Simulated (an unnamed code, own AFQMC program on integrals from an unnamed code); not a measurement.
# SiH2 (singlet): quantum Monte Carlo beside coupled cluster as a free ligand, def2-TZVP

How near does AFQMC come to the top of the ladder for SiH2 (singlet)?

Program: unnamed code, Gaussian basis, and an in-house AFQMC program on its integrals; all values are calculated. Level of theory: def2-TZVP, frozen cores. These are calculated values, not measurements.

To be run: PBE (unrestricted); CCSD(T) on RHF; r2SCAN (unrestricted); PBE0 (unrestricted); CCSDT(Q) on RHF; B3LYP (unrestricted); wB97M-V (unrestricted); CCSDTQ on RHF; B2PLYP (unrestricted); Phaseless AFQMC, CISD trial on RHF; Phaseless AFQMC, single-determinant trial on RHF; Free-projection AFQMC, CISD trial on RHF; UHF; CCSD(T) on UHF; CCSDT(Q) on UHF; CCSDTQ on UHF; Phaseless AFQMC, CISD trial on UHF; Phaseless AFQMC, single-determinant trial on UHF; Free-projection AFQMC, CISD trial on UHF.

### Step 1. The system

The geometry is a PBE0/def2-SVP stationary point (not a proven minimum).

3 atoms, charge 0, spin multiplicity 1.

Atoms are counted from 1 here; the program's logs count them from 0.

Bond lengths: Si1–H2 1.534 Å, Si1–H3 1.534 Å. Angles: H2–Si1–H3 91.2°.

Geometry (Å):

```xyz
3
charge 0, multiplicity 1
Si    0.1497   -1.0000   -0.0802
H    -0.4369   -1.9716    0.9519
H    -0.4650   -1.8033   -1.2336
```

### Step 2. PBE (unrestricted)

Input file in.yaml:

```yaml
crystal:
  periodic: [false, false, false]
  atoms:
    - {symbol: Si, position_ang: [0.149716, -1.000049, -0.080226]}
    - {symbol: H, position_ang: [-0.436881, -1.971614, 0.951893]}
    - {symbol: H, position_ang: [-0.464985, -1.803297, -1.233587]}
basis:
  gaussian: {orbitals: def2-TZVP}
magnetization: {spin_polarized: true, initial_magnetization: 0}
hamiltonian: {xc: {name: PBE}}
output: {orbitals: {seedname: orbitals}}
```

On the command line:

```sh
dft run in.yaml --threads 1 --pin off --events-out ev --progress --plain --max-ram 8192MiB --backend cpu
```

Log:

```text
Functional definition: PBE
  name "PBE"
  cite "Perdew, Burke & Ernzerhof, Phys. Rev. Lett. 77, 3865 (1996) doi:10.1103/PhysRevLett.77.3865"
  parent pbe
  parameter kappa = 0.804
  parameter beta = 0.06672455060314922
  exchange = pbe_x(kappa = kappa, mu = beta*pi^2/3)
  correlation = pbe_c(beta = beta)
340 factors; their error is unknown
mean field evaluation 1: about -7903.0118 eV, gradient 9.3e0 eV
mean field evaluation 2: about -7903.3789 eV, gradient 6.3e0 eV
mean field evaluation 4: about -7903.7684 eV, gradient 3.1e-1 eV
mean field evaluation 8: about -7903.7627 eV, gradient 1.6e-3 eV
mean field evaluation 16: about -7903.7627 eV, gradient 2.8e-6 eV
mean field -7903.76267480 eV, -290.4579209360 hartree, gradient 2.7e-6 eV, S^2 0.000000; 1 other end points of the search recorded, 0 dependent functions left out
reference -7903.76270402 eV, -290.4579220099 hartree; 8, 8 occupied and 41, 41 virtual orbitals, 340 factors
Total energy: -7903.76270402 eV, -290.4579220099 hartree
```

Run time: 1.1 s. Hardware: 1 thread of AMD EPYC 7R13 (Zen 3), shared host; peak memory 1.6 GiB.

From the report: ⟨S²⟩ of the determinant 0.000 (pure singlet: 0.00).

### Step 3. CCSD(T) on RHF

Edit in.yaml of step 2 so:

```diff
@@ -8,4 +8,3 @@
   gaussian: {orbitals: def2-TZVP}
-magnetization: {spin_polarized: true, initial_magnetization: 0}
-hamiltonian: {xc: {name: PBE}}
-output: {orbitals: {seedname: orbitals}}
+magnetization: {spin_polarized: false}
+correlation: {method: ccsd_t, electrons: outside_noble_gas, hamiltonian_folder: ham}
```

On the command line:

```sh
dft run in.yaml --threads 1 --pin off --events-out ev --progress --plain --max-ram 24576MiB --backend cuda --devices 0, --max-vram 18GiB
```

Log (excerpt; [...] marks lines left out):

```text
Functional definition: HF
  name "HF"
  cite "Fock, Z. Phys. 61, 126 (1930) doi:10.1007/BF01340294"
  parent pbe
[...]
318 factors; integrals over basis functions are off by at most 5.7e-4 eV
[...]
mean field -7891.99918792 eV, -290.0256207670 hartree, gradient 3.9e-6 eV, S^2 0.000000; 0 other end points of the search recorded, 0 dependent functions left out; unrestricted orbitals would lower it
5 core orbitals not correlated: weight in the atoms' cores, before any rotation towards them, 1.000 or more for the frozen orbitals, at most 0.000 for the correlated occupied ones
reference -7891.99918792 eV, -290.0256207670 hartree; 3, 3 occupied and 41, 41 virtual orbitals, 318 factors
second order -2.78418340 eV of doubles, -0.00000000 eV of singles
cycle   1  -3.31182983 eV  change   -5.3e-1 eV  update   6.4e-2
[...]
cycle  10  -3.56038068 eV  change   -6.8e-6 eV  update   2.7e-6
perturbative correction -0.09516801 eV, -0.0034973597 hartree
Total energy: -7895.65473661 eV, -290.1599597034 hartree
```

Run time: 2.8 s. Hardware: 1 × NVIDIA H100 80GB HBM3 with 1 thread of AMD EPYC 7R13 (Zen 3), shared host; peak host memory 1.6 GiB.

From the report: correlation -3.6555 eV; T1 0.014; largest double amplitude 0.10.

This run also writes the integrals to the folder ham.

### Step 4. r2SCAN (unrestricted)

Edit in.yaml of step 3 so:

```diff
@@ -8,3 +8,3 @@
   gaussian: {orbitals: def2-TZVP}
-magnetization: {spin_polarized: false}
-correlation: {method: ccsd_t, electrons: outside_noble_gas, hamiltonian_folder: ham}
+magnetization: {spin_polarized: true, initial_magnetization: 0}
+hamiltonian: {xc: {name: r2SCAN}}
```

On the command line:

```sh
dft run in.yaml --threads 1 --pin off --events-out ev --progress --plain --max-ram 8192MiB --backend cpu
```

Log:

```text
Functional definition: r2SCAN
  name "r2SCAN"
  cite "Furness, Kaplan, Ning, Perdew & Sun, J. Phys. Chem. Lett. 11, 8208 (2020) doi:10.1021/acs.jpclett.0c02405"
  cite "Furness, Kaplan, Ning, Perdew & Sun, J. Phys. Chem. Lett. 11, 9248 (2020) doi:10.1021/acs.jpclett.0c03077"
  parent r2scan
  parameter k0 = 0.174
  parameter k1 = 0.065
  parameter a1 = 4.9479
  exchange = r2scan_x(k0 = k0, k1 = k1, a1 = a1)
  correlation = r2scan_c
340 factors; their error is unknown
mean field evaluation 1: about -7906.5658 eV, gradient 7.5e0 eV
mean field evaluation 2: about -7906.8589 eV, gradient 4.4e0 eV
mean field evaluation 4: about -7907.0368 eV, gradient 2.0e-1 eV
mean field evaluation 8: about -7907.0296 eV, gradient 2.2e-3 eV
mean field evaluation 16: about -7907.0490 eV, gradient 1.4e-2 eV
mean field evaluation 32: about -7906.9306 eV, gradient 1.6e0 eV
mean field -7907.04903343 eV, -290.5786923882 hartree, gradient 2.4e-5 eV, S^2 0.216623; 4 other end points of the search recorded, 0 dependent functions left out
reference -7907.04904464 eV, -290.5786928003 hartree; 8, 8 occupied and 41, 41 virtual orbitals, 340 factors
Total energy: -7907.04904464 eV, -290.5786928003 hartree
```

Wall time 3.5 s (1 thread of AMD EPYC 7R13 (Zen 3), shared host); peak memory 1.6 GiB.

From the report: ⟨S²⟩ of the determinant 0.217 (pure singlet: 0.00).

### Step 5. PBE0 (unrestricted)

Edit in.yaml of step 4 so:

```diff
@@ -9,2 +9,3 @@
 magnetization: {spin_polarized: true, initial_magnetization: 0}
-hamiltonian: {xc: {name: r2SCAN}}
+hamiltonian: {xc: {name: PBE0}}
+output: {orbitals: {seedname: orbitals}}
```

Same command.

Log:

```text
Functional definition: PBE0
  name "PBE0"
  cite "Adamo & Barone, J. Chem. Phys. 110, 6158 (1999) doi:10.1063/1.478522"
  cite "Perdew, Burke & Ernzerhof, Phys. Rev. Lett. 77, 3865 (1996) doi:10.1103/PhysRevLett.77.3865"
  parent pbe
  parameter a = 0.25
  parameter kappa = 0.804
  parameter beta = 0.06672455060314922
  exchange = (1 - a)*pbe_x(kappa = kappa, mu = beta*pi^2/3) + a*exact_x
  correlation = pbe_c(beta = beta)
356 factors; their error is unknown
mean field evaluation 1: about -7904.1649 eV, gradient 6.4e0 eV
mean field evaluation 2: about -7904.4322 eV, gradient 2.7e0 eV
mean field evaluation 4: about -7904.4955 eV, gradient 1.1e-1 eV
mean field evaluation 8: about -7904.5282 eV, gradient 6.9e-3 eV
mean field evaluation 16: about -7904.0442 eV, gradient 3.1e0 eV
mean field -7904.52815503 eV, -290.4860518156 hartree, gradient 3.2e-6 eV, S^2 0.000000; 1 other end points of the search recorded, 0 dependent functions left out
reference -7904.52817687 eV, -290.4860526183 hartree; 8, 8 occupied and 41, 41 virtual orbitals, 356 factors
Total energy: -7904.52817687 eV, -290.4860526183 hartree
```

Wall time 1.4 s (1 thread of AMD EPYC 7R13 (Zen 3), shared host); peak memory 1.6 GiB.

From the report: ⟨S²⟩ of the determinant 0.000 (pure singlet: 0.00).

### Step 6. CCSDT(Q) on RHF

Edit in.yaml of step 5 so:

```diff
@@ -8,4 +8,3 @@
   gaussian: {orbitals: def2-TZVP}
-magnetization: {spin_polarized: true, initial_magnetization: 0}
-hamiltonian: {xc: {name: PBE0}}
-output: {orbitals: {seedname: orbitals}}
+magnetization: {spin_polarized: false}
+correlation: {method: ccsdt_q, electrons: outside_noble_gas}
```

On the command line:

```sh
dft run in.yaml --threads 1 --pin off --events-out ev --progress --plain --max-ram 24576MiB --backend cuda --devices 0, --max-vram 18GiB
```

Log (excerpt; [...] marks lines left out):

```text
Functional definition: HF
  name "HF"
  cite "Fock, Z. Phys. 61, 126 (1930) doi:10.1007/BF01340294"
  parent pbe
[...]
621 factors; integrals over basis functions are off by at most 2.1e-7 eV
[...]
mean field -7891.99919216 eV, -290.0256209229 hartree, gradient 1.0e-6 eV, S^2 0.000000; 0 other end points of the search recorded, 0 dependent functions left out; unrestricted orbitals would lower it
5 core orbitals not correlated: weight in the atoms' cores, before any rotation towards them, 1.000 or more for the frozen orbitals, at most 0.000 for the correlated occupied ones
reference -7891.99919216 eV, -290.0256209229 hartree; 3, 3 occupied and 41, 41 virtual orbitals, 621 factors
second order -2.78421039 eV of doubles, -0.00000000 eV of singles
cycle   1  -3.31182604 eV  change   -5.3e-1 eV  update   6.9e-2
[...]
cycle  14  -3.67706978 eV  change    1.7e-7 eV  update   2.2e-7
perturbative correction -0.00365668 eV, -0.0001343804 hartree
Total energy: -7895.67991862 eV, -290.1608851253 hartree
```

Wall time 4.1 s (1 × NVIDIA H100 80GB HBM3 with 1 thread of AMD EPYC 7R13 (Zen 3), shared host); peak host memory 1.6 GiB.

From the report: correlation -3.6807 eV; T1 0.015; largest double amplitude 0.11.

### Step 7. B3LYP (unrestricted)

Edit in.yaml of step 6 so:

```diff
@@ -8,3 +8,3 @@
   gaussian: {orbitals: def2-TZVP}
-magnetization: {spin_polarized: false}
-correlation: {method: ccsdt_q, electrons: outside_noble_gas}
+magnetization: {spin_polarized: true, initial_magnetization: 0}
+hamiltonian: {xc: {name: B3LYP}}
```

On the command line:

```sh
dft run in.yaml --threads 1 --pin off --events-out ev --progress --plain --max-ram 8192MiB --backend cpu
```

Log (excerpt; [...] marks lines left out):

```text
Functional definition: B3LYP
  name "B3LYP"
  cite "Stephens, Devlin, Chabalowski & Frisch, J. Phys. Chem. 98, 11623 (1994) doi:10.1021/j100096a001"
  cite "Becke, Phys. Rev. A 38, 3098 (1988) doi:10.1103/PhysRevA.38.3098"
  cite "Lee, Yang & Parr, Phys. Rev. B 37, 785 (1988) doi:10.1103/PhysRevB.37.785"
  cite "Vosko, Wilk & Nusair, Can. J. Phys. 58, 1200 (1980) doi:10.1139/p80-159"
[...]
349 factors; their error is unknown
[...]
mean field -7908.74600177 eV, -290.6410548245 hartree, gradient 8.0e-6 eV, S^2 0.000000; 1 other end points of the search recorded, 0 dependent functions left out
reference -7908.74618916 eV, -290.6410617108 hartree; 8, 8 occupied and 41, 41 virtual orbitals, 349 factors
Total energy: -7908.74618916 eV, -290.6410617108 hartree
```

Run time: 1.3 s. Hardware: 1 thread of AMD EPYC 7R13 (Zen 3), shared host; peak memory 1.6 GiB.

From the report: ⟨S²⟩ of the determinant 0.000 (pure singlet: 0.00).

### Step 8. wB97M-V (unrestricted)

Edit in.yaml of step 7 so:

```diff
@@ -9,2 +9,3 @@
 magnetization: {spin_polarized: true, initial_magnetization: 0}
-hamiltonian: {xc: {name: B3LYP}}
+hamiltonian: {xc: {name: wB97M-V}}
+output: {orbitals: {seedname: orbitals}}
```

Same command.

Log (excerpt; [...] marks lines left out):

```text
Functional definition: wB97M-V
  name "wB97M-V"
  cite "Mardirossian & Head-Gordon, J. Chem. Phys. 144, 214110 (2016) doi:10.1063/1.4952647"
  cite "Becke, J. Chem. Phys. 107, 8554 (1997) doi:10.1063/1.475007"
  cite "Vydrov & Van Voorhis, J. Chem. Phys. 133, 244103 (2010) doi:10.1063/1.3521275"
  # Of w^i u^j: cxij and so on, Table III.
[...]
  gx(w, u) = 1 - cx + cx01*u + cx10*w
  gss(w, u) = css00 + css04*u^4 + css10*w + css20*w^2 + css43*w^4*u^3
  gos(w, u) = cos00 + cos10*w + (cos20 + cos21*u)*w^2 + (cos60 + cos61*u)*w^6
[...]
      + integral(e_c_pw_mod_opposite_spin*gos(b97_w_opposite, b97_u_opposite)) + vv10(b, c)
340 factors; their error is unknown
94 factors; integrals over basis functions are off by at most 4.3e-5 eV
[...]
mean field -7907.30214713 eV, -290.5879941450 hartree, gradient 5.5e-5 eV, S^2 0.000000; 1 other end points of the search recorded, 0 dependent functions left out
reference -7907.30218230 eV, -290.5879954376 hartree; 8, 8 occupied and 41, 41 virtual orbitals, 340 factors
Total energy: -7907.30218230 eV, -290.5879954376 hartree
```

Wall time 3.2 s (1 thread of AMD EPYC 7R13 (Zen 3), shared host); peak memory 1.6 GiB.

From the report: ⟨S²⟩ of the determinant 0.000 (pure singlet: 0.00).

### Step 9. CCSDTQ on RHF

Edit in.yaml of step 8 so:

```diff
@@ -8,4 +8,3 @@
   gaussian: {orbitals: def2-TZVP}
-magnetization: {spin_polarized: true, initial_magnetization: 0}
-hamiltonian: {xc: {name: wB97M-V}}
-output: {orbitals: {seedname: orbitals}}
+magnetization: {spin_polarized: false}
+correlation: {method: ccsdtq, electrons: outside_noble_gas}
```

On the command line:

```sh
dft run in.yaml --threads 1 --pin off --events-out ev --progress --plain --max-ram 24576MiB --backend cuda --devices 0, --max-vram 18GiB
```

Log (excerpt; [...] marks lines left out):

```text
Functional definition: HF
  name "HF"
  cite "Fock, Z. Phys. 61, 126 (1930) doi:10.1007/BF01340294"
  parent pbe
[...]
621 factors; integrals over basis functions are off by at most 2.1e-7 eV
[...]
mean field -7891.99919216 eV, -290.0256209229 hartree, gradient 1.0e-6 eV, S^2 0.000000; 0 other end points of the search recorded, 0 dependent functions left out; unrestricted orbitals would lower it
5 core orbitals not correlated: weight in the atoms' cores, before any rotation towards them, 1.000 or more for the frozen orbitals, at most 0.000 for the correlated occupied ones
reference -7891.99919216 eV, -290.0256209229 hartree; 3, 3 occupied and 41, 41 virtual orbitals, 621 factors
second order -2.78421039 eV of doubles, -0.00000000 eV of singles
cycle   1  -3.31182604 eV  change   -5.3e-1 eV  update   6.9e-2
[...]
cycle  14  -3.68142185 eV  change    4.5e-7 eV  update   6.3e-7
Total energy: -7895.68061402 eV, -290.1609106807 hartree
```

It took 4.2 s on 1 × NVIDIA H100 80GB HBM3 with 1 thread of AMD EPYC 7R13 (Zen 3), shared host; peak host memory 1.6 GiB.

From the report: correlation -3.6814 eV; T1 0.015; largest double amplitude 0.11.

### Step 10. B2PLYP (unrestricted)

Edit in.yaml of step 9 so:

```diff
@@ -8,3 +8,4 @@
   gaussian: {orbitals: def2-TZVP}
-magnetization: {spin_polarized: false}
-correlation: {method: ccsdtq, electrons: outside_noble_gas}
+magnetization: {spin_polarized: true, initial_magnetization: 0}
+hamiltonian: {xc: {name: B2PLYP}}
+correlation: {electrons: outside_noble_gas}
```

On the command line:

```sh
dft run in.yaml --threads 1 --pin off --events-out ev --progress --plain --max-ram 8192MiB --backend cpu
```

Log (excerpt; [...] marks lines left out):

```text
Functional definition: B2PLYP
  name "B2PLYP"
  cite "Grimme, J. Chem. Phys. 124, 034108 (2006) doi:10.1063/1.2148954"
  cite "Becke, Phys. Rev. A 38, 3098 (1988) doi:10.1103/PhysRevA.38.3098"
  cite "Lee, Yang & Parr, Phys. Rev. B 37, 785 (1988) doi:10.1103/PhysRevB.37.785"
[...]
318 factors; integrals over basis functions are off by at most 5.7e-4 eV
[...]
mean field -7903.66012464 eV, -290.4541522872 hartree, gradient 4.3e-6 eV, S^2 0.045325; 4 other end points of the search recorded, 0 dependent functions left out
5 core orbitals not correlated: weight in the atoms' cores, before any rotation towards them, 1.000 or more for the frozen orbitals, at most 0.000 for the correlated occupied ones
reference -7903.66024280 eV, -290.4541566296 hartree; 3, 3 occupied and 41, 41 virtual orbitals, 318 factors
second order -3.47507529 eV of doubles, -0.00000000 eV of singles
Total energy: -7904.59851313 eV, -290.4886374282 hartree
```

Run time: 2.2 s. Hardware: 1 thread of AMD EPYC 7R13 (Zen 3), shared host; peak memory 1.6 GiB.

From the report: ⟨S²⟩ of the determinant 0.045 (pure singlet: 0.00).

### Step 11. Phaseless AFQMC, CISD trial on RHF

It reads the integrals that the CCSD(T) run on this determinant wrote.

On the command line:

```sh
afqmc ham --method phaseless --trial cisd --walkers 4000 --populations 20 --least-time 60 --time-step 0.005 --steps-per-block 50 --equilibration-blocks 28 --max-blocks 4000 --target-error 9e-05 --factor-cut 1e-05 --seed 3462 --release-times 0.24,0.5,1,1.5 --release-step 0.02 --release-every 3 --taylor-order 6
```

Log:

```text
orbitals 44  electrons 3 3  factors 306 of 318
reference energy -290.02562077 Eh
CCSD correlation -0.13084156 Eh in 11 cycles, weight of the determinant in the CISD state 0.9040
energy of the start -290.156463 Eh
 block  time / (1/Eh)  mean weight  energy / Eh
     1     0.250  0.9999  -290.155693
     2     0.500  1.0000  -290.156155
     3     0.750  1.0000  -290.156919
     4     1.000  0.9998  -290.157588
     5     1.250  1.0001  -290.158243
     6     1.500  1.0000  -290.158641
     7     1.750  0.9999  -290.159013
     8     2.000  1.0002  -290.159319
     9     2.250  1.0000  -290.159565
    10     2.500  0.9999  -290.159746
    11     2.750  1.0000  -290.159788
    13     3.250  1.0000  -290.160056
    15     3.750  0.9999  -290.160447
    17     4.250  0.9999  -290.160187
    19     4.750  1.0000  -290.160369
    21     5.250  0.9999  -290.160484
    23     5.750  1.0001  -290.160539
    25     6.250  1.0000  -290.160504
    27     6.750  1.0000  -290.160434
    29     7.250  1.0000  -290.160476
    31     7.750  1.0000  -290.160559
    33     8.250  1.0000  -290.160624
    35     8.750  0.9999  -290.160777
    37     9.250  1.0000  -290.160879
    39     9.750  0.9998  -290.160587
    41    10.250  0.9997  -290.160922
    43    10.750  1.0001  -290.160828
    45    11.250  0.9999  -290.160634
    47    11.750  1.0000  -290.160764
    49    12.250  1.0001  -290.160438
    51    12.750  1.0000  -290.160365
    53    13.250  0.9999  -290.160472
    55    13.750  0.9998  -290.160380
    57    14.250  0.9999  -290.160438
    59    14.750  1.0001  -290.160461
    61    15.250  0.9999  -290.160768
    63    15.750  0.9998  -290.160580
    65    16.250  1.0001  -290.160727
    67    16.750  0.9999  -290.160655
    69    17.250  0.9997  -290.160457
    71    17.750  0.9998  -290.160277
    73    18.250  1.0000  -290.160517
    75    18.750  0.9998  -290.160680
    77    19.250  1.0002  -290.160722
    79    19.750  0.9999  -290.160156
    81    20.250  1.0001  -290.159644
    83    20.750  1.0000  -290.159990
    85    21.250  1.0000  -290.160393
    87    21.750  1.0000  -290.160551
error from the spread of 20 populations
released: time / (1/Eh)  energy / Eh  error  mean overlap
  0.24  -290.160579  0.000075  0.9995
  0.50  -290.160651  0.000062  0.9999
  1.00  -290.160737  0.000059  0.9996
  1.50  -290.160924  0.000057  0.9974
energy -290.160538 +/- 0.000090 Eh
```

Hardware: 1 × NVIDIA H100 80GB HBM3 with 1 thread of AMD EPYC 7R13 (Zen 3), shared host.

Energy -7895.6705 ± 0.0024 eV. Caveats: constraint bias not in the error.

### Step 12. Phaseless AFQMC, single-determinant trial on RHF

It reads the integrals that the CCSD(T) run on this determinant wrote.

On the command line:

```sh
afqmc ham --method phaseless --trial hf --walkers 4000 --populations 20 --least-time 40 --time-step 0.005 --steps-per-block 20 --equilibration-blocks 112 --max-blocks 4000 --target-error 0.00045 --factor-cut 1e-05 --seed 5354 --taylor-order 6
```

Log:

```text
orbitals 44  electrons 3 3  factors 306 of 318
reference energy -290.02562077 Eh
CCSD correlation -0.13084156 Eh in 11 cycles, weight of the determinant in the CISD state 0.9040
energy of the start -290.025621 Eh
 block  time / (1/Eh)  mean weight  energy / Eh
     1     0.100  1.0004  -290.047882
     2     0.200  1.0007  -290.065335
     3     0.300  1.0009  -290.078930
     4     0.400  1.0007  -290.090157
     5     0.500  1.0008  -290.098136
     6     0.600  1.0005  -290.105822
     7     0.700  1.0003  -290.112538
     8     0.800  1.0004  -290.116947
     9     0.900  1.0001  -290.121812
    10     1.000  1.0002  -290.126264
    15     1.500  0.9999  -290.140659
    29     2.900  1.0001  -290.156362
    43     4.300  0.9999  -290.161217
    57     5.700  1.0001  -290.159207
    71     7.100  0.9999  -290.158674
    85     8.500  1.0000  -290.163184
    99     9.900  0.9999  -290.159213
   113    11.300  1.0000  -290.162250
   127    12.700  1.0001  -290.161797
   141    14.100  1.0001  -290.161867
   155    15.500  0.9997  -290.163376
   169    16.900  1.0003  -290.166214
   183    18.300  1.0000  -290.163656
   197    19.700  0.9998  -290.162515
   211    21.100  1.0001  -290.163320
   225    22.500  1.0002  -290.160865
   239    23.900  1.0000  -290.161541
   253    25.300  1.0001  -290.162274
   267    26.700  0.9999  -290.163987
   281    28.100  0.9998  -290.162338
   295    29.500  1.0002  -290.162792
   309    30.900  1.0001  -290.162150
   323    32.300  1.0000  -290.164556
   337    33.700  1.0000  -290.164994
   351    35.100  0.9997  -290.168932
   365    36.500  1.0000  -290.160830
   379    37.900  0.9998  -290.160277
   393    39.300  1.0001  -290.164631
   407    40.700  0.9999  -290.160275
   421    42.100  0.9999  -290.162142
   435    43.500  1.0000  -290.163559
   449    44.900  0.9997  -290.159716
   463    46.300  0.9997  -290.165692
   477    47.700  0.9999  -290.166279
   491    49.100  1.0000  -290.165260
   505    50.500  1.0000  -290.163669
   519    51.900  0.9998  -290.159806
   533    53.300  1.0003  -290.162552
   547    54.700  0.9998  -290.161023
   561    56.100  1.0001  -290.160434
   575    57.500  0.9999  -290.159438
error from the spread of 20 populations
energy -290.162523 +/- 0.000438 Eh
```

Hardware: 1 × NVIDIA H100 80GB HBM3 with 1 thread of AMD EPYC 7R13 (Zen 3), shared host.

Energy -7895.7245 ± 0.0119 eV. Caveats: constraint bias not in the error.

[end of part 1 of 2]
